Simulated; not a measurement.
# CF+ (triplet): one geometry, many settings at distance C1–F2 = 3.254 Å, part 2 of 2

Gaussian basis; the settings change from run to run. Earlier steps stand in the parts before.

## (6) CCSDT/6-31G

File in.yaml:

```yaml
crystal:
  periodic: [false, false, false]
  atoms:
    - {symbol: C, position_ang: [0.000000, 0.000000, 0.000000]}
    - {symbol: F, position_ang: [0.000000, 0.000000, 3.254000]}
basis:
  gaussian: {orbitals: 6-31G}
total_charge: 1
magnetization: {spin_polarized: false, initial_magnetization: 2}
hamiltonian: {xc: {name: PBE}}
correlation: {method: ccsdt, electrons: all}
output: {forces: true}
```

Command:

```
$ dft run in.yaml --threads 1 --pin off --events-out ev --progress --plain --max-ram 2393MiB
```

Output:

```text
Functional definition: PBE
  name "PBE"
  cite "Perdew, Burke & Ernzerhof, Phys. Rev. Lett. 77, 3865 (1996) doi:10.1103/PhysRevLett.77.3865"
  parent pbe
  parameter kappa = 0.804
  parameter beta = 0.06672455060314922
  exchange = pbe_x(kappa = kappa, mu = beta*pi^2/3)
  correlation = pbe_c(beta = beta)
317 factors; integrals over basis functions are off by at most 3.0e-8 eV
mean field evaluation 1: about -3688.8271 eV, gradient 1.1e2 eV
mean field evaluation 2: about -3688.7883 eV, gradient 1.1e2 eV
mean field evaluation 4: about -3684.7139 eV, gradient 1.0e2 eV
mean field evaluation 8: about -3718.7726 eV, gradient 2.0e1 eV
mean field evaluation 16: about -3727.4556 eV, gradient 2.6e-2 eV
mean field evaluation 32: about -3727.6977 eV, gradient 1.4e-6 eV
mean field evaluation 64: about -3727.3557 eV, gradient 1.2e-2 eV
mean field evaluation 96: about -3727.3697 eV, gradient 1.2e0 eV
mean field evaluation 128: about -3727.4108 eV, gradient 5.9e-3 eV
mean field evaluation 160: about -3727.5054 eV, gradient 2.4e0 eV
mean field evaluation 192: about -3727.6904 eV, gradient 1.8e-1 eV
mean field evaluation 224: about -3727.6987 eV, gradient 1.8e-2 eV
mean field evaluation 256: about -3727.6545 eV, gradient 5.7e-1 eV
mean field -3727.69773079 eV, -136.9903648824 hartree, gradient 7.1e-7 eV, S^2 2.000000; 6 other end points of the search recorded, 0 dependent functions left out
mean field evaluation 288: about -3718.2278 eV, gradient 2.1e-3 eV
mean field evaluation 320: about -3718.3552 eV, gradient 8.7e-3 eV
mean field evaluation 352: about -3718.3565 eV, gradient 6.2e-1 eV
mean field evaluation 384: about -3718.3316 eV, gradient 8.4e-5 eV
mean field evaluation 416: about -3718.3316 eV, gradient 2.8e-4 eV
mean field evaluation 448: about -3718.2277 eV, gradient 6.8e-2 eV
reference -3716.96358986 eV, -136.5958924791 hartree; 8, 6 occupied and 10, 12 virtual orbitals, 317 factors
second order -3.45108124 eV of doubles, -1.13681496 eV of singles
cycle   1  -4.01417728 eV  change    4.8e-1 eV  update   1.9e-1
cycle   2  -4.62248013 eV  change   -6.1e-1 eV  update   2.5e-1
cycle   3  -4.99675907 eV  change   -3.7e-1 eV  update   5.0e-2
cycle   4  -5.06798251 eV  change   -7.1e-2 eV  update   7.0e-2
cycle   5  -5.08235662 eV  change   -1.4e-2 eV  update   1.6e-2
cycle   6  -5.08767845 eV  change   -5.3e-3 eV  update   6.5e-3
cycle   7  -5.08986254 eV  change   -2.2e-3 eV  update   4.8e-3
cycle   8  -5.09093741 eV  change   -1.1e-3 eV  update   2.8e-3
cycle   9  -5.09142277 eV  change   -4.9e-4 eV  update   1.1e-3
cycle  10  -5.09174733 eV  change   -3.2e-4 eV  update   7.2e-4
cycle  11  -5.09208811 eV  change   -3.4e-4 eV  update   5.0e-4
cycle  12  -5.09206197 eV  change    2.6e-5 eV  update   3.7e-4
cycle  13  -5.09192243 eV  change    1.4e-4 eV  update   3.3e-4
cycle  14  -5.09178534 eV  change    1.4e-4 eV  update   2.2e-4
cycle  15  -5.09175787 eV  change    2.7e-5 eV  update   2.2e-4
cycle  16  -5.09178633 eV  change   -2.8e-5 eV  update   2.0e-4
cycle  17  -5.09176272 eV  change    2.4e-5 eV  update   1.9e-4
cycle  18  -5.09178737 eV  change   -2.5e-5 eV  update   1.9e-4
cycle  19  -5.09182447 eV  change   -3.7e-5 eV  update   1.9e-4
cycle  20  -5.09182261 eV  change    1.9e-6 eV  update   1.9e-4
cycle  21  -5.09175651 eV  change    6.6e-5 eV  update   1.8e-4
cycle  22  -5.09181219 eV  change   -5.6e-5 eV  update   1.5e-4
cycle  23  -5.09191239 eV  change   -1.0e-4 eV  update   1.4e-4
cycle  24  -5.09204186 eV  change   -1.3e-4 eV  update   1.0e-4
cycle  25  -5.09208735 eV  change   -4.5e-5 eV  update   1.0e-4
cycle  26  -5.09205039 eV  change    3.7e-5 eV  update   8.2e-5
cycle  27  -5.09211238 eV  change   -6.2e-5 eV  update   7.5e-5
cycle  28  -5.09206047 eV  change    5.2e-5 eV  update   5.3e-5
cycle  29  -5.09200777 eV  change    5.3e-5 eV  update   5.0e-5
cycle  30  -5.09201852 eV  change   -1.1e-5 eV  update   4.5e-5
cycle  31  -5.09201667 eV  change    1.8e-6 eV  update   4.4e-5
cycle  32  -5.09201795 eV  change   -1.3e-6 eV  update   4.4e-5
cycle  33  -5.09202763 eV  change   -9.7e-6 eV  update   4.3e-5
cycle  34  -5.09204139 eV  change   -1.4e-5 eV  update   4.3e-5
cycle  35  -5.09204086 eV  change    5.3e-7 eV  update   4.3e-5
cycle  36  -5.09204460 eV  change   -3.7e-6 eV  update   4.3e-5
cycle  37  -5.09203487 eV  change    9.7e-6 eV  update   4.2e-5
cycle  38  -5.09202422 eV  change    1.1e-5 eV  update   4.2e-5
cycle  39  -5.09203150 eV  change   -7.3e-6 eV  update   4.2e-5
cycle  40  -5.09201553 eV  change    1.6e-5 eV  update   4.2e-5
cycle  41  -5.09199905 eV  change    1.6e-5 eV  update   4.0e-5
cycle  42  -5.09204703 eV  change   -4.8e-5 eV  update   3.9e-5
cycle  43  -5.09205978 eV  change   -1.3e-5 eV  update   3.8e-5
cycle  44  -5.09205973 eV  change    4.8e-8 eV  update   3.8e-5
cycle  45  -5.09209156 eV  change   -3.2e-5 eV  update   3.6e-5
cycle  46  -5.09206371 eV  change    2.8e-5 eV  update   3.1e-5
cycle  47  -5.09206233 eV  change    1.4e-6 eV  update   2.8e-5
cycle  48  -5.09205350 eV  change    8.8e-6 eV  update   2.6e-5
cycle  49  -5.09203389 eV  change    2.0e-5 eV  update   2.5e-5
cycle  50  -5.09205536 eV  change   -2.1e-5 eV  update   2.1e-5
cycle  51  -5.09207076 eV  change   -1.5e-5 eV  update   1.9e-5
cycle  52  -5.09207324 eV  change   -2.5e-6 eV  update   1.9e-5
cycle  53  -5.09210199 eV  change   -2.9e-5 eV  update   1.7e-5
cycle  54  -5.09210361 eV  change   -1.6e-6 eV  update   1.9e-5
cycle  55  -5.09209665 eV  change    7.0e-6 eV  update   1.5e-5
cycle  56  -5.09209846 eV  change   -1.8e-6 eV  update   1.2e-5
cycle  57  -5.09208464 eV  change    1.4e-5 eV  update   1.2e-5
cycle  58  -5.09208858 eV  change   -3.9e-6 eV  update   1.1e-5
cycle  59  -5.09208769 eV  change    8.9e-7 eV  update   1.0e-5
cycle  60  -5.09209785 eV  change   -1.0e-5 eV  update   9.6e-6
cycle  61  -5.09210470 eV  change   -6.8e-6 eV  update   7.8e-6
cycle  62  -5.09211149 eV  change   -6.8e-6 eV  update   9.9e-6
cycle  63  -5.09211407 eV  change   -2.6e-6 eV  update   7.1e-6
cycle  64  -5.09211054 eV  change    3.5e-6 eV  update   4.4e-6
cycle  65  -5.09210612 eV  change    4.4e-6 eV  update   4.3e-6
cycle  66  -5.09210751 eV  change   -1.4e-6 eV  update   3.5e-6
cycle  67  -5.09210434 eV  change    3.2e-6 eV  update   3.3e-6
cycle  68  -5.09210400 eV  change    3.3e-7 eV  update   3.6e-6
cycle  69  -5.09210503 eV  change   -1.0e-6 eV  update   2.9e-6
cycle  70  -5.09210687 eV  change   -1.8e-6 eV  update   2.6e-6
cycle  71  -5.09210736 eV  change   -5.0e-7 eV  update   2.1e-6
cycle  72  -5.09210586 eV  change    1.5e-6 eV  update   1.9e-6
cycle  73  -5.09210531 eV  change    5.4e-7 eV  update   1.6e-6
cycle  74  -5.09210330 eV  change    2.0e-6 eV  update   1.5e-6
cycle   1  -5.09210363 eV  update   1.3e-6
cycle   2  -5.09210254 eV  change    1.1e-6 eV  update   1.5e-6
cycle   3  -5.09210324 eV  change   -6.9e-7 eV  update   1.1e-6
cycle   4  -5.09210385 eV  change   -6.2e-7 eV  update   1.1e-6
cycle   5  -5.09210369 eV  change    1.6e-7 eV  update   1.0e-6
cycle   6  -5.09210345 eV  change    2.4e-7 eV  update   1.1e-6
cycle   7  -5.09210348 eV  change   -2.6e-8 eV  update   9.9e-7
cycle   8  -5.09210291 eV  change    5.6e-7 eV  update   9.6e-7
cycle   9  -5.09210275 eV  change    1.6e-7 eV  update   9.0e-7
cycle  10  -5.09210286 eV  change   -1.1e-7 eV  update   8.6e-7
cycle  11  -5.09210251 eV  change    3.5e-7 eV  update   8.0e-7
cycle  12  -5.09210231 eV  change    1.9e-7 eV  update   7.7e-7
cycle  13  -5.09210237 eV  change   -5.6e-8 eV  update   5.2e-7
cycle  14  -5.09210199 eV  change    3.8e-7 eV  update   4.8e-7
cycle  15  -5.09210214 eV  change   -1.5e-7 eV  update   4.5e-7
cycle  16  -5.09210203 eV  change    1.2e-7 eV  update   4.4e-7
cycle  17  -5.09210208 eV  change   -5.4e-8 eV  update   4.3e-7
cycle  18  -5.09210213 eV  change   -5.1e-8 eV  update   4.2e-7
cycle  19  -5.09210210 eV  change    3.5e-8 eV  update   4.2e-7
cycle  20  -5.09210212 eV  change   -2.7e-8 eV  update   4.2e-7
cycle  21  -5.09210211 eV  change    1.4e-8 eV  update   4.1e-7
cycle  22  -5.09210208 eV  change    2.9e-8 eV  update   4.1e-7
cycle  23  -5.09210206 eV  change    2.1e-8 eV  update   4.1e-7
cycle  24  -5.09210204 eV  change    2.4e-8 eV  update   4.1e-7
cycle  25  -5.09210207 eV  change   -3.0e-8 eV  update   4.1e-7
cycle  26  -5.09210201 eV  change    5.1e-8 eV  update   4.0e-7
cycle  27  -5.09210204 eV  change   -2.3e-8 eV  update   3.9e-7
cycle  28  -5.09210210 eV  change   -6.3e-8 eV  update   3.9e-7
cycle  29  -5.09210185 eV  change    2.5e-7 eV  update   3.5e-7
cycle  30  -5.09210185 eV  change   -2.4e-9 eV  update   3.2e-7
cycle  31  -5.09210179 eV  change    6.0e-8 eV  update   2.9e-7
cycle  32  -5.09210173 eV  change    6.6e-8 eV  update   2.3e-7
cycle  33  -5.09210167 eV  change    5.9e-8 eV  update   2.0e-7
cycle  34  -5.09210164 eV  change    2.7e-8 eV  update   1.6e-7
cycle  35  -5.09210166 eV  change   -2.3e-8 eV  update   1.3e-7
cycle  36  -5.09210160 eV  change    6.7e-8 eV  update   1.1e-7
cycle  37  -5.09210157 eV  change    2.8e-8 eV  update   1.0e-7
cycle  38  -5.09210159 eV  change   -1.7e-8 eV  update   9.2e-8
cycle  39  -5.09210157 eV  change    1.4e-8 eV  update   8.7e-8
cycle  40  -5.09210157 eV  change    1.8e-9 eV  update   8.8e-8
cycle  41  -5.09210158 eV  change   -9.5e-9 eV  update   8.5e-8
cycle  42  -5.09210158 eV  change    2.6e-9 eV  update   8.2e-8
cycle  43  -5.09210157 eV  change    6.6e-9 eV  update   8.2e-8
cycle  44  -5.09210156 eV  change    1.4e-8 eV  update   7.9e-8
cycle  45  -5.09210155 eV  change    2.5e-9 eV  update   7.7e-8
cycle  46  -5.09210154 eV  change    1.6e-8 eV  update   7.4e-8
cycle  47  -5.09210150 eV  change    3.9e-8 eV  update   7.3e-8
cycle  48  -5.09210152 eV  change   -1.7e-8 eV  update   6.8e-8
cycle  49  -5.09210150 eV  change    1.3e-8 eV  update   6.1e-8
cycle  50  -5.09210148 eV  change    2.7e-8 eV  update   5.9e-8
cycle  51  -5.09210148 eV  change  -8.6e-10 eV  update   5.3e-8
cycle  52  -5.09210147 eV  change    9.1e-9 eV  update   4.6e-8
cycle  53  -5.09210146 eV  change    1.4e-8 eV  update   4.4e-8
cycle  54  -5.09210145 eV  change    5.4e-9 eV  update   4.3e-8
cycle  55  -5.09210145 eV  change   -1.8e-9 eV  update   4.2e-8
cycle  56  -5.09210145 eV  change  -6.4e-10 eV  update   4.1e-8
cycle  57  -5.09210145 eV  change    3.1e-9 eV  update   4.1e-8
cycle  58  -5.09210145 eV  change   -3.6e-9 eV  update   4.1e-8
cycle  59  -5.09210145 eV  change   -1.1e-9 eV  update   4.1e-8
cycle  60  -5.09210145 eV  change    2.8e-9 eV  update   4.1e-8
cycle  61  -5.09210145 eV  change   5.9e-10 eV  update   4.1e-8
cycle  62  -5.09210145 eV  change  -4.1e-10 eV  update   4.1e-8
cycle  63  -5.09210145 eV  change    2.4e-9 eV  update   4.1e-8
cycle  64  -5.09210145 eV  change   6.6e-10 eV  update   4.1e-8
cycle  65  -5.09210145 eV  change   -2.1e-9 eV  update   4.1e-8
cycle  66  -5.09210145 eV  change   -1.8e-9 eV  update   4.1e-8
cycle  67  -5.09210145 eV  change    4.2e-9 eV  update   4.0e-8
cycle  68  -5.09210145 eV  change    1.6e-9 eV  update   3.9e-8
cycle  69  -5.09210145 eV  change   -3.7e-9 eV  update   3.9e-8
cycle  70  -5.09210143 eV  change    1.5e-8 eV  update   3.9e-8
cycle  71  -5.09210143 eV  change    7.5e-9 eV  update   3.7e-8
cycle  72  -5.09210144 eV  change   -8.5e-9 eV  update   3.7e-8
cycle  73  -5.09210143 eV  change    5.3e-9 eV  update   3.6e-8
cycle  74  -5.09210143 eV  change   -1.7e-9 eV  update   3.5e-8
cycle  75  -5.09210144 eV  change   -3.5e-9 eV  update   3.6e-8
cycle  76  -5.09210144 eV  change  -3.3e-10 eV  update   3.5e-8
cycle  77  -5.09210144 eV  change   1.2e-10 eV  update   3.5e-8
cycle  78  -5.09210143 eV  change    4.2e-9 eV  update   3.5e-8
cycle  79  -5.09210143 eV  change   -1.9e-9 eV  update   3.4e-8
cycle  80  -5.09210143 eV  change    7.6e-9 eV  update   3.4e-8
cycle  81  -5.09210142 eV  change    7.9e-9 eV  update   3.3e-8
cycle  82  -5.09210144 eV  change   -2.0e-8 eV  update   3.3e-8
cycle  83  -5.09210143 eV  change    6.2e-9 eV  update   3.1e-8
cycle  84  -5.09210144 eV  change   -7.3e-9 eV  update   3.0e-8
cycle  85  -5.09210144 eV  change   -4.2e-9 eV  update   3.0e-8
cycle  86  -5.09210144 eV  change    3.1e-9 eV  update   2.9e-8
cycle  87  -5.09210145 eV  change   -7.5e-9 eV  update   2.8e-8
cycle  88  -5.09210143 eV  change    1.4e-8 eV  update   2.6e-8
cycle  89  -5.09210144 eV  change   -8.2e-9 eV  update   2.3e-8
cycle  90  -5.09210144 eV  change    1.6e-9 eV  update   2.3e-8
cycle  91  -5.09210145 eV  change   -5.3e-9 eV  update   1.8e-8
cycle  92  -5.09210147 eV  change   -2.4e-8 eV  update   1.7e-8
cycle  93  -5.09210146 eV  change    4.1e-9 eV  update   1.3e-8
cycle  94  -5.09210147 eV  change   -7.8e-9 eV  update   1.2e-8
cycle  95  -5.09210147 eV  change   -2.0e-9 eV  update   1.1e-8
cycle  96  -5.09210147 eV  change    5.6e-9 eV  update   9.0e-9
cycle  97  -5.09210147 eV  change   -4.4e-9 eV  update   7.8e-9
cycle  98  -5.09210147 eV  change    5.2e-9 eV  update   6.3e-9
the calculation of the forces begins
Total energy: -3722.05569133 eV, -136.7830237565 hartree
Atom 0 at     0.000000     0.000000     0.000000 Å, force     0.000000     0.000000     0.173636 eV/Å
Atom 1 at     0.000000     0.000000     3.254000 Å, force    -0.000000    -0.000000    -0.173636 eV/Å
Dipole moment:     0.000000     0.000000    -1.921730 e Å
```

It took 79 s on 1 thread of Arm Neoverse V1, shared host.

From the report: correlation -5.0921 eV; T1 0.065; largest double amplitude 0.15. The orbitals are Kohn-Sham ones, so correlation energy and T1 don't compare with those on Hartree-Fock orbitals.

## (7) The runs in one table

Where basis and cores are those of an earlier FCI/6-31G run (-3722.0100 eV), and the records show the same count of frozen orbitals and kind of state, the miss against it is given; a blank cell means that this couldn't be shown. † marks a result that the program doubts.

```tsv
level	correlated	functions	energy (eV)	from FCI (meV)	time
MRCISD+Q(relaxed)(2,4)/6-31G* (mean of several states) †	valence	30	-3724.1590		4.3 s
MRCISD+Q(relaxed)(2,9)/6-31G †	outside noble gas	18	-3722.0289	-18.9	23 s
BCCD/def2-SVPD (on PBE0 orbitals)	valence	43	-3721.5339		28 s
NEVPT2(4,10)/6-31G (lowest root of an average) †	valence	18	-3721.8079		55 s
CCSDT/6-31G (on PBE orbitals)	all	18	-3722.0557		79 s
```

## (8) What came out

This closing draws on all 2 parts.

| quantity | value |
| --- | --- |
| runs | 5 |
| quickest | MRCISD+Q(relaxed)(2,4)/6-31G* (mean of several states) †, 4.3 s |
| slowest | CCSDT/6-31G (on PBE orbitals), 79 s |

Total energies in different bases, with other cores or another treatment of relativity can't be set against each other. CCSDT/6-31G (on PBE orbitals) took 18 times as long as MRCISD+Q(relaxed)(2,4)/6-31G* (mean of several states) †; the jobs differ in more than the method.
